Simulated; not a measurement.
**MgSiH (doublet): correlated methods under varied settings at distance Mg2–H3 = 1.710 Å**

What do other methods and options give for MgSiH (doublet) at this geometry, and how long do they take?

The runs use an electronic-structure code, Gaussian basis; the settings change from run to run.

25 further runs of the same task are left out: 19 that didn't finish, 6 set aside as unsound or not needed. Runs told in other sessions of the task aren't counted.

**1. The geometry**

The geometry derives from a PBE0/def2-TZVP stationary point (not a proven minimum). One bond is set to the value named and the two fragments are kept rigid.

3 atoms, charge 0, spin multiplicity 2.

Atoms are counted from 1 here; the program's logs count them from 0.

Bond lengths: Si1–Mg2 2.611 Å, Mg2–H3 1.710 Å. Angles: Si1–Mg2–H3 180.0°.

**2. CCSDT(Q) on ROHF/6-31G**

The input, in.yaml:

```yaml
crystal:
  periodic: [false, false, false]
  atoms:
    - {symbol: Si, position_ang: [0.000000, 0.000000, 2.310310]}
    - {symbol: Mg, position_ang: [0.000000, 0.000000, -0.300285]}
    - {symbol: H, position_ang: [0.000000, 0.000000, -2.010025]}
basis:
  gaussian: {orbitals: 6-31G, point_charges: [{charge: -1.00, position_ang: [4.575, -0.204, -0.650]}]}
magnetization: {spin_polarized: false, initial_magnetization: 1}
hamiltonian: {pseudopotentials: {relativity: scalar}}
correlation: {method: ccsdt_q, electrons: outside_noble_gas}
```

Started as:

```
> dft run in.yaml --threads 1 --pin off --events-out ev --progress --plain --max-ram 2393MiB
```

Log, shortened:

```text
Functional definition: HF
  name "HF"
  cite "Fock, Z. Phys. 61, 126 (1930) doi:10.1007/BF01340294"
  parent pbe
[...]
545 factors; integrals over basis functions are off by at most 6.7e-8 eV
[...]
mean field -13328.70442108 eV, -489.8208529544 hartree, gradient 2.3e-6 eV, S^2 0.750000; 13 other end points of the search recorded, 0 dependent functions left out
[...]
determinant -13328.70442108 eV, -489.8208529544 hartree, with singles and doubles -13330.43441728 eV, -489.8844291422 hartree
determinant -13328.60419481 eV, -489.8171697067 hartree, with singles and doubles -13330.33385478 eV, -489.8807335384 hartree
determinant -13327.46311533 eV, -489.7752358095 hartree, with singles and doubles -13329.28039930 eV, -489.8420197635 hartree
determinant -13327.23831372 eV, -489.7669745027 hartree, with singles and doubles -13329.04713851 eV, -489.8334475875 hartree
determinant -13325.99732251 eV, -489.7213689169 hartree, with singles and doubles -13327.83707342 eV, -489.7889785157 hartree
determinant -13325.86830433 eV, -489.7166275863 hartree, with singles and doubles -13327.69249015 eV, -489.7836651786 hartree
determinant -13328.70442108 eV, -489.8208529544 hartree, with singles and doubles -13330.43439461 eV, -489.8844283091 hartree
determinant -13328.60419481 eV, -489.8171697067 hartree, with singles and doubles -13330.33390982 eV, -489.8807355612 hartree
[...]
unrestricted determinant -13328.86286277 eV, -489.8266755792 hartree, S^2 1.3321
10 core orbitals not correlated: weight in the atoms' cores, before any rotation towards them, 1.000 or more for the frozen orbitals, at most 0.000 for the correlated occupied ones
reference -13328.70442108 eV, -489.8208529544 hartree; 4, 3 occupied and 14, 15 virtual orbitals, 545 factors
second order -1.16759041 eV of doubles, -0.00823321 eV of singles
cycle   1  -1.50987301 eV  change   -3.3e-1 eV  update   6.9e-2
[...]
cycle  35  -1.77180849 eV  change   -7.1e-8 eV  update   7.9e-7
perturbative correction -0.00201563 eV, -0.0000740729 hartree
Total energy: -13330.47824520 eV, -489.8860397885 hartree
Relativity: scalar
```

Run time: 3.5 s. Hardware: 1 thread of Arm Neoverse V1, shared host.

From the report: correlation -1.7738 eV; T1 0.021; largest double amplitude 0.10.

**3. CCSD/6-31++G****

The input, in.yaml:

```yaml
crystal:
  periodic: [false, false, false]
  atoms:
    - {symbol: Si, position_ang: [0.000000, 0.000000, 2.310310]}
    - {symbol: Mg, position_ang: [0.000000, 0.000000, -0.300285]}
    - {symbol: H, position_ang: [0.000000, 0.000000, -2.010025]}
basis:
  gaussian: {orbitals: "6-31++G**"}
magnetization: {spin_polarized: true, initial_magnetization: 1}
hamiltonian: {xc: {name: B3LYP}}
correlation: {method: ccsd, electrons: outside_noble_gas}
```

Same command.

Log, shortened:

```text
Functional definition: B3LYP
  name "B3LYP"
  cite "Stephens, Devlin, Chabalowski & Frisch, J. Phys. Chem. 98, 11623 (1994) doi:10.1021/j100096a001"
  cite "Becke, Phys. Rev. A 38, 3098 (1988) doi:10.1103/PhysRevA.38.3098"
  cite "Lee, Yang & Parr, Phys. Rev. B 37, 785 (1988) doi:10.1103/PhysRevB.37.785"
  cite "Vosko, Wilk & Nusair, Can. J. Phys. 58, 1200 (1980) doi:10.1139/p80-159"
[...]
420 factors; integrals over basis functions are off by at most 6.6e-4 eV
[...]
mean field -13335.45757538 eV, -490.0690267975 hartree, gradient 2.5e-6 eV, S^2 1.171159; 9 other end points of the search recorded, 0 dependent functions left out
10 core orbitals not correlated: weight in the atoms' cores, before any rotation towards them, 1.000 or more for the frozen orbitals, at most 0.000 for the correlated occupied ones
reference -13306.20393747 eV, -488.9939754332 hartree; 4, 3 occupied and 38, 39 virtual orbitals, 420 factors
second order -2.34082112 eV of doubles, -0.15173066 eV of singles
cycle   1  -2.92515638 eV  change   -4.3e-1 eV  update   6.1e-2
[...]
cycle  25  -3.14408277 eV  change    2.4e-6 eV  update   3.2e-6
Total energy: -13309.34802025 eV, -489.1095183440 hartree
```

Wall time 14 s (1 thread of Arm Neoverse V1, shared host).

From the report: ⟨S²⟩ of the determinant 1.171 (pure doublet: 0.75); correlation -3.1441 eV; T1 0.020; largest double amplitude 0.07. The orbitals are Kohn-Sham ones, so correlation energy and T1 don't compare with those on Hartree-Fock orbitals.

**4. CCSDT on UHF/6-31G**

The input, in.yaml:

```yaml
crystal:
  periodic: [false, false, false]
  atoms:
    - {symbol: Si, position_ang: [0.000000, 0.000000, 2.310310]}
    - {symbol: Mg, position_ang: [0.000000, 0.000000, -0.300285]}
    - {symbol: H, position_ang: [0.000000, 0.000000, -2.010025]}
basis:
  gaussian: {orbitals: 6-31G, point_charges: [{charge: -0.50, position_ang: [4.527, 0.647, 0.161]}]}
magnetization: {spin_polarized: true, initial_magnetization: 1}
correlation: {method: ccsdt, electrons: valence}
accuracy: high
scf: {lower_state_search: light}
```

The command is unchanged.

Log, shortened:

```text
Functional definition: HF
  name "HF"
  cite "Fock, Z. Phys. 61, 126 (1930) doi:10.1007/BF01340294"
  parent pbe
[...]
572 factors; integrals over basis functions are off by at most 2.7e-9 eV
[...]
mean field -13306.21184619 eV, -488.9942660733 hartree, gradient 2.5e-8 eV, S^2 1.341147; 29 other end points of the search recorded, 0 dependent functions left out
determinant -13306.21184619 eV, -488.9942660733 hartree, with singles and doubles -13307.89564630 eV, -489.0561445858 hartree
determinant -13306.20734085 eV, -488.9941005050 hartree, with singles and doubles -13307.89615670 eV, -489.0561633429 hartree
determinant -13306.16267090 eV, -488.9924589146 hartree, with singles and doubles -13307.84385889 eV, -489.0542414335 hartree
determinant -13305.98793061 eV, -488.9860373275 hartree, with singles and doubles -13307.79652718 eV, -489.0525020255 hartree
[...]
determinant -13305.71802991 eV, -488.9761186597 hartree, with singles and doubles -13307.83693754 eV, -489.0539870787 hartree
determinant -13305.71440743 eV, -488.9759855358 hartree, with singles and doubles -13307.83550025 eV, -489.0539342593 hartree
determinant -13306.06157834 eV, -488.9887438316 hartree, with singles and doubles -13307.87071691 eV, -489.0552284476 hartree
determinant -13306.06157834 eV, -488.9887438316 hartree, with singles and doubles -13307.87067276 eV, -489.0552268252 hartree
6 core orbitals not correlated: weight in the atoms' cores, before any rotation towards them, 1.000 or more for the frozen orbitals, at most 0.000 for the correlated occupied ones
reference -13306.21184619 eV, -488.9942660733 hartree; 8, 7 occupied and 14, 15 virtual orbitals, 572 factors
second order -1.11519981 eV of doubles, -0.00000000 eV of singles
cycle   1  -1.41569929 eV  change   -3.0e-1 eV  update   6.8e-2
[...]
cycle  61  -1.70439053 eV  change  -4.5e-10 eV  update  2.5e-10
Total energy: -13307.91623672 eV, -489.0569012700 hartree
```

Run time: 25 s. Hardware: 1 thread of Arm Neoverse V1, shared host.

From the report: ⟨S²⟩ of the determinant 1.341 (pure doublet: 0.75); correlation -1.7044 eV; T1 0.105; largest double amplitude 0.13. The determinant of CCSDT (⟨S²⟩ 1.34) is far from a pure spin state, so its energy mixes those of several spin states; high orders of coupled cluster remove much of that, low ones don't.

**5. All runs side by side**

```csv
level,correlated,functions,energy (eV),time
"CCSDT(Q) on ROHF/6-31G (beside a point charge, relativity set)",outside noble gas,28,-13330.4782,3.5 s
CCSD/6-31++G** (on B3LYP orbitals),outside noble gas,52,-13309.3480,14 s
CCSDT on UHF/6-31G (beside a point charge),valence,28,-13307.9162,25 s
```

**6. Summary of results**

| quantity | value |
| --- | --- |
| runs | 3 |
| quickest | CCSDT(Q) on ROHF/6-31G (beside a point charge, relativity set), 3.5 s |
| slowest | CCSDT on UHF/6-31G (beside a point charge), 25 s |

What this shows: Total energies in different bases, with other cores or another treatment of relativity can't be set against each other. CCSDT on UHF/6-31G (beside a point charge) took 7 times as long as CCSDT(Q) on ROHF/6-31G (beside a point charge, relativity set); the jobs differ in more than the method.
